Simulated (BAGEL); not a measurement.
# [NH4]+ (ammonium) at HF/3-21G (density fitting with cc-pvqz-jkfit)

What is the vertical ionisation energy of [NH4]+ (ammonium) at HF/3-21G (density fitting with cc-pvqz-jkfit)? 

The results are computed with BAGEL 1.2.2.

1 further run of the same task is left out (set aside as unsound or not needed). Runs told in other sessions of the task aren't counted.

**What is known from experiment.**

The rotational data for the gas-phase ion belong to the deuterated isotopologue $\mathrm{NH_3D^+}$, a prolate symmetric top. Its ground-state constant is $B_0 = 131412.1315 \pm 0.013$ MHz ($1\sigma$), from millimetre-wave action spectroscopy of ions in a 4 K trap, fitted together with earlier ro-vibrational data [2]. The $J_K = 1_0$–$0_0$ frequency, equal to $2B_0 - 4D_J$, is $262817 \pm 6$ MHz ($3\sigma$), derived from infrared laser spectra, in a discharge, of the isotopologue's $\nu_4$ band, which is an N–H stretch and not the bend that carries this label in $\mathrm{NH_4^+}$ [1]. Zero-point motion places $B_0$ slightly below the equilibrium constant.

The vibrational values come from infrared spectra of ions in ices. The $\nu_4$ bend lies near 1450 cm$^{-1}$ in unphotolysed HNCO/NH$_3$ ice warmed to 120 K [4], near 1475 cm$^{-1}$ in photolysed H$_2$O/CO$_2$/NH$_3$/O$_2$ ices at 160 K [4], and near 1490 cm$^{-1}$ in ion-irradiated H$_2$O:NH$_3$:CO ice at 13 K [3]. Differences in matrix, counterion and temperature may explain the spread. A broad feature at 3000 cm$^{-1}$ in the HNCO/NH$_3$ ice is assigned to $\nu_1$, following earlier literature, and blends with overtones and combinations [4]. That stretch is infrared-inactive in the free tetrahedral ion, so the feature is a doubtful measure of its frequency.

Sources

[1] "Improved determination of the 1(0)-0(0) rotational frequency of NH3D+ from the high resolution spectrum of the v4 infrared band" (2013, arXiv:1306.3792)
[2] "Laboratory rotational ground state transitions of NH$_3$D$^+$ and CF$^+$" (2016, arXiv:1607.02369)
[3] "Radiolysis of ammonia-containing ices by energetic, heavy and highly charged ions inside dense astrophysical environments" (2009, arXiv:0910.3595)
[4] "Origin of the 6.85 micron band near young stellar objects: The ammonium ion (NH4+) revisited" (2002, arXiv:astro-ph/0212230)

This is context; the session makes no direct comparison.

**1. The system as given**

[NH4]+: 5 atoms, total charge +1, spin state singlet. As SMILES, `[NH4+]`. The coordinates come from a PBE0-D4/def2-TZVP relaxation.

Bond lengths: N1–H2 1.024 Å, N1–H3 1.024 Å, N1–H4 1.024 Å, N1–H5 1.024 Å. Angles: H2–N1–H3 109.5°, H2–N1–H4 109.5°, H2–N1–H5 109.5°, H3–N1–H4 109.5°, H3–N1–H5 109.5°, H4–N1–H5 109.5°.

**2. A single-point energy at HF/3-21G (density fitting with cc-pvqz-jkfit)**

Input file calc.json:

```json
{ "bagel": [

{
  "title": "molecule",
  "basis": "3-21g",
  "df_basis": "cc-pvqz-jkfit",
  "angstrom": true,
  "geometry": [
    { "atom": "N", "xyz": [    0.000010,    0.000010,    0.000000 ] },
    { "atom": "H", "xyz": [    0.453330,   -0.447860,    0.801010 ] },
    { "atom": "H", "xyz": [   -0.972430,    0.216180,    0.235210 ] },
    { "atom": "H", "xyz": [    0.023940,   -0.633460,   -0.803650 ] },
    { "atom": "H", "xyz": [    0.495160,    0.865130,   -0.232580 ] }
  ]
},
{ "title": "hf", "charge": 1 },
{ "title": "print", "file": "orbitals.molden", "orbitals": true }

]}
```

Command:

```bash
$ BAGEL_NUM_THREADS=1 BAGEL calc.json > calc.out
```

What it wrote:

```text
* using 1 threads per process

  ===============================================================
  ===============================================================

  *** Geometry ***

  { "atom" : "N", "xyz" : [      0.000019,      0.000019,      0.000000 ] },
  { "atom" : "H", "xyz" : [      0.856670,     -0.846333,      1.513690 ] },
  { "atom" : "H", "xyz" : [     -1.837626,      0.408521,      0.444482 ] },
  { "atom" : "H", "xyz" : [      0.045240,     -1.197066,     -1.518678 ] },
  { "atom" : "H", "xyz" : [      0.935717,      1.634859,     -0.439513 ] },

  Number of auxiliary basis functions:      310

  Since a DF basis is specified, we compute 2- and 3-index integrals:
    o Being stored without compression. Storage requirement is 0.001 GB

  Number of basis functions:       17
  Number of electrons      :       11

    * METHOD: MOLECULE                             0.05

  *** RHF ***

  === Nuclear Repulsion ===
    16.3752700781

      * DIIS with orbital gradients will be used.

  === RHF iteration (3-21g) ===
      0        -56.20813446          0.03091270           0.00
      1        -56.23206479          0.00814187           0.00
      2        -56.23365466          0.00301822           0.00
      3        -56.23381822          0.00007630           0.00
      4        -56.23381852          0.00001016           0.00
      5        -56.23381852          0.00000107           0.00
      6        -56.23381852          0.00000008           0.00
      7        -56.23381852          0.00000001           0.00
    * SCF iteration converged.

    * Permanent dipole moment:
           (    0.000019,     0.000025,     0.000005) a.u.

    * METHOD: HF                                   0.03

    * METHOD: PRINT                                0.00

  ===============================================================
```

It took 0.22 s on 1 thread of Arm Neoverse V1, shared host.

**3. Doublet [NH4]2+, same level**

Changes to calc.json since step 2:

```diff
@@ -15,4 +15,12 @@
 },
-{ "title": "hf", "charge": 1 },
-{ "title": "print", "file": "orbitals.molden", "orbitals": true }
+{
+  "title": "uhf",
+  "charge": 2,
+  "nopen": 1
+},
+{
+  "title": "print",
+  "file": "orbitals.molden",
+  "orbitals": true
+}
```

Command:

```bash
$ BAGEL_NUM_THREADS=1 BAGEL calc.json > calc.out
```

What it wrote:

```text
* using 1 threads per process

  ===============================================================
  ===============================================================

  *** Geometry ***

  { "atom" : "N", "xyz" : [      0.000019,      0.000019,      0.000000 ] },
  { "atom" : "H", "xyz" : [      0.856670,     -0.846333,      1.513690 ] },
  { "atom" : "H", "xyz" : [     -1.837626,      0.408521,      0.444482 ] },
  { "atom" : "H", "xyz" : [      0.045240,     -1.197066,     -1.518678 ] },
  { "atom" : "H", "xyz" : [      0.935717,      1.634859,     -0.439513 ] },

  Number of auxiliary basis functions:      310

  Since a DF basis is specified, we compute 2- and 3-index integrals:
    o Being stored without compression. Storage requirement is 0.001 GB

  Number of basis functions:       17
  Number of electrons      :       11

    * METHOD: MOLECULE                             0.05

  *** Open-shell HF ***

  === Nuclear Repulsion ===
    16.3752700781

      * DIIS with orbital gradients will be used.

  === UHF iteration (3-21g) ===
      0        -55.22413620          0.08248699           0.00
      1        -55.28195234          0.03095999           0.00
      2        -55.28635307          0.00945448           0.00
      3        -55.28687511          0.00141911           0.00
      4        -55.28694990          0.00101327           0.00
      5        -55.28701038          0.00099404           0.00
      6        -55.28715548          0.00094991           0.00
      7        -55.28772274          0.00097915           0.00
      8        -55.28765660          0.00066477           0.00
      9        -55.28785638          0.00220665           0.00
     10        -55.28788521          0.00175852           0.00
     11        -55.28793415          0.00050693           0.00
     12        -55.28794085          0.00021091           0.00
     13        -55.28794367          0.00014736           0.00
     14        -55.28794355          0.00014500           0.00
     15        -55.28793994          0.00013552           0.00
     16        -55.28791450          0.00009385           0.00
     17        -55.28791334          0.00003537           0.00
     18        -55.28791359          0.00002281           0.00
     19        -55.28791380          0.00001567           0.00
     20        -55.28791390          0.00000380           0.00
     21        -55.28791390          0.00000183           0.00
     22        -55.28791390          0.00000152           0.00
     23        -55.28791390          0.00000083           0.00
     24        -55.28791390          0.00000045           0.00
     25        -55.28791390          0.00000033           0.00
     26        -55.28791390          0.00000014           0.00
     27        -55.28791390          0.00000005           0.00
     28        -55.28791390          0.00000002           0.00
     29        -55.28791390          0.00000001           0.00
    * SCF iteration converged.

    * S^2 (UHF) is 0.7552

    * Permanent dipole moment:
           (   -0.087297,     0.197766,     0.000350) a.u.

    * METHOD: UHF                                  0.10

    * METHOD: PRINT                                0.00

  ===============================================================
```

Run time: 0.28 s. Hardware: 1 thread of Arm Neoverse V1, shared host.

**4. Summary of results**

At HF/3-21G (density fitting with cc-pvqz-jkfit):

| quantity | value |
| --- | --- |
| singlet [NH4]+: total energy | -56.23382 Eh |
| singlet [NH4]+: HOMO energy | -27.26 eV |
| singlet [NH4]+: LUMO energy | -0.91 eV |
| singlet [NH4]+: HOMO–LUMO gap | 26.35 eV |
| doublet [NH4]2+: total energy | -55.28791 Eh |
| doublet [NH4]2+: ⟨S²⟩ | 0.755 |
| vertical ionisation energy (to the doublet dication) | 25.739 eV |

In words: Removing an electron at fixed nuclei costs 25.74 eV (2483 kJ/mol). −ε(HOMO) before ionisation, 27.26 eV, is 1.52 eV above this ionisation energy.
